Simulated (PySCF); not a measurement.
# revPBE/def2-TZVPPD run of P2 (SMILES P#P)

What is the vertical ionisation energy of P2 at revPBE/def2-TZVPPD? The job is set up through a Python script.

The calculation is run with PySCF 2.14.0.

1 further run of the same task is left out (set aside as unsound or not needed).

**What was measured.**

From NIST CCCBDB, for the gas: vertical ionisation energy 10.62 eV.

The runs below are set against these values where they give the same quantity.

**1. The system as given**

The species is P2 (2 atoms), meant as a singlet with charge 0. As SMILES, `P#P`. Geometry: the measured bond length.

Bond lengths: P1–P2 1.893 Å.

**2. The energy at revPBE/def2-TZVPPD**

File run.py:

```python
# diphosphorus
from pyscf import gto, dft

mol = gto.M(
    atom=[
    ('P', (0.000000, 0.000000, 0.000000)),
    ('P', (0.000000, 0.000000, 1.893400)),
],
    spin=0,
    max_memory=1860,
    basis='def2-tzvppd',
    verbose=3,
)

mf = dft.RKS(mol)
mf.xc = 'revpbe'
mf.conv_tol = 1e-10
mf.grids.level = 5
mf.kernel()
if not mf.converged:
    mf = mf.newton().run(mf.mo_coeff, mf.mo_occ)

energy = mf.e_tot
print('E = %.10f Eh' % energy)
```

Run with:

```bash
$ OMP_NUM_THREADS=1 python run.py
```

Log:

```text
converged SCF energy = -682.586883443159
E = -682.5868834432 Eh
```

It took 6.3 s on 1 thread of Intel Xeon Platinum 8259CL at 2.50GHz (Skylake/Cascade Lake), shared host; peak memory 0.45 GiB.

**3. The doublet cation**

File input.py:

```python
from pyscf import gto, dft

mol = gto.M(
    atom='''
P      0.000000     0.000000     0.000000
P      0.000000     0.000000     1.893400
''',
    verbose=3,
    charge=1,
    max_memory=1860,
    spin=1,
    basis='def2-tzvppd',
)

mf = dft.UKS(mol, xc='revpbe')
mf.grids.level = 5
mf.conv_tol = 1e-10
mf.kernel()
if not mf.converged:
    mf = mf.newton().run(mf.mo_coeff, mf.mo_occ)

energy = mf.e_tot
print(f'total energy: {energy:.8f} hartree')
```

Run with:

```bash
$ OMP_NUM_THREADS=1 python input.py
```

Log:

```text
converged SCF energy = -682.203142194894  <S^2> = 0.75399448  2S+1 = 2.0039905
total energy: -682.20314219 hartree
```

Run time: 9.3 s. Hardware: 1 thread of Intel Xeon Platinum 8259CL at 2.50GHz (Skylake/Cascade Lake), shared host; peak memory 0.46 GiB.

**4. Results**

Level: revPBE/def2-TZVPPD.

| quantity | value |
| --- | --- |
| singlet P2: total energy | -682.58688 Eh |
| singlet P2: dipole moment | 0.00 D |
| singlet P2: HOMO energy | -7.07 eV |
| singlet P2: LUMO energy | -3.36 eV |
| singlet P2: HOMO–LUMO gap | 3.71 eV |
| doublet cation: total energy | -682.20314 Eh |
| doublet cation: HOMO energy (highest over α and β) | -14.18 eV |
| doublet cation: LUMO energy (lowest over α and β) | -13.79 eV |
| doublet cation: ⟨S²⟩ | 0.754 |
| vertical ionisation energy (to the doublet cation) | 10.442 eV |

The vertical ionisation energy comes to 10.44 eV (241 kcal/mol). −ε(HOMO) before ionisation, 7.07 eV, is 3.38 eV below this ionisation energy. The measured vertical value is 10.62 eV (NIST CCCBDB): this level is 0.18 eV (1.7 %) too low.
